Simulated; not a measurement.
Mg₂Sn:
Space group Fm-3m (No. 225); a = b = c = 6.746 Å, α = β = γ = 90.00°

```tsv
atom	site	symmetry	x	y	z
Sn	4a	m-3m	0.0000	0.0000	0.0000
Mg	8c	-43m	0.2500	0.2500	0.2500
```
(The calculation used a cell of 3 atoms; values per cell refer to that cell.)

Relaxed with PBEsol.

Q: Which orbitals make up the states near the Fermi level in DFT-PBEsol with PAW potentials?

A: Within 0.5 eV of the Fermi level: Sn 5p 49 %, Mg 3s 28 %, outside the projected shells 22 %. Projections are on Löwdin-orthogonalised atomic valence shells; empty p or d shells of many metals are not among them.

Q: Tabulate the density of states.

A: States/eV per cell of 3 atoms, in 0.25 eV bins, energy from the Fermi level.

| E (eV) | total | Sn 5p | Mg 3s | Sn 5s |
|---|---|---|---|---|
| -7.85 | 1.75 | 0.04 | 0.42 | 1.28 |
| -7.60 | 1.98 | 0.03 | 0.29 | 1.65 |
| -7.35 | 1.40 | 0.01 | 0.06 | 1.31 |
| -7.10 | 0.00 | 0.00 | 0.00 | 0.00 |
| -6.85 | 0.00 | 0.00 | 0.00 | 0.00 |
| -6.60 | 0.00 | 0.00 | 0.00 | 0.00 |
| -6.35 | 0.00 | 0.00 | 0.00 | 0.00 |
| -6.10 | 0.00 | 0.00 | 0.00 | 0.00 |
| -5.85 | 0.00 | 0.00 | 0.00 | 0.00 |
| -5.60 | 0.00 | 0.00 | 0.00 | 0.00 |
| -5.35 | 0.00 | 0.00 | 0.00 | 0.00 |
| -5.10 | 0.00 | 0.00 | 0.00 | 0.00 |
| -4.85 | 0.05 | 0.03 | 0.02 | 0.00 |
| -4.60 | 0.58 | 0.38 | 0.19 | 0.01 |
| -4.35 | 1.48 | 0.94 | 0.48 | 0.05 |
| -4.10 | 2.33 | 1.48 | 0.70 | 0.12 |
| -3.85 | 1.15 | 0.74 | 0.27 | 0.12 |
| -3.60 | 1.05 | 0.68 | 0.24 | 0.10 |
| -3.35 | 1.16 | 0.76 | 0.28 | 0.09 |
| -3.10 | 1.16 | 0.77 | 0.27 | 0.08 |
| -2.85 | 1.12 | 0.76 | 0.25 | 0.08 |
| -2.60 | 1.17 | 0.84 | 0.22 | 0.07 |
| -2.35 | 1.42 | 1.08 | 0.20 | 0.06 |
| -2.10 | 1.82 | 1.48 | 0.17 | 0.05 |
| -1.85 | 1.86 | 1.54 | 0.14 | 0.04 |
| -1.60 | 1.72 | 1.44 | 0.11 | 0.04 |
| -1.35 | 1.61 | 1.37 | 0.08 | 0.03 |
| -1.10 | 1.53 | 1.33 | 0.05 | 0.02 |
| -0.85 | 1.33 | 1.18 | 0.03 | 0.01 |
| -0.60 | 0.77 | 0.69 | 0.02 | 0.01 |
| -0.35 | 0.49 | 0.44 | 0.01 | 0.00 |
| -0.10 | 0.22 | 0.19 | 0.02 | 0.00 |
| 0.15 | 0.22 | 0.01 | 0.15 | 0.00 |
| 0.40 | 0.56 | 0.03 | 0.27 | 0.01 |
| 0.65 | 0.76 | 0.06 | 0.32 | 0.01 |
| 0.90 | 1.08 | 0.09 | 0.44 | 0.04 |
| 1.15 | 1.57 | 0.16 | 0.65 | 0.08 |
| 1.40 | 2.05 | 0.23 | 0.81 | 0.12 |
| 1.65 | 1.89 | 0.21 | 0.65 | 0.11 |
| 1.90 | 1.31 | 0.15 | 0.37 | 0.06 |
| 2.15 | 1.77 | 0.18 | 0.33 | 0.05 |
| 2.40 | 2.58 | 0.25 | 0.46 | 0.09 |
| 2.65 | 1.76 | 0.19 | 0.32 | 0.03 |
| 2.90 | 2.02 | 0.20 | 0.31 | 0.04 |
| 3.15 | 1.76 | 0.18 | 0.28 | 0.04 |
| 3.40 | 1.73 | 0.19 | 0.28 | 0.04 |
| 3.65 | 1.57 | 0.17 | 0.25 | 0.03 |
| 3.90 | 1.70 | 0.17 | 0.24 | 0.02 |
| 4.15 | 1.86 | 0.16 | 0.22 | 0.03 |
| 4.40 | 1.81 | 0.14 | 0.21 | 0.02 |
| 4.65 | 1.92 | 0.16 | 0.22 | 0.02 |

Symmetry was held in the PBEsol relaxation. The measured gap is 0.36 eV (indirect, Γ–X; temperature not stated; as given in Byungki Ryu, Sungjin Park, Eun-Ae Choi et al., Journal of the Korean Physical Society (2019), arXiv:1905.06140), which this level misses. Spin–orbit coupling is left out wherever it is not named.

Potentials: the later of the program's two PAW sets.
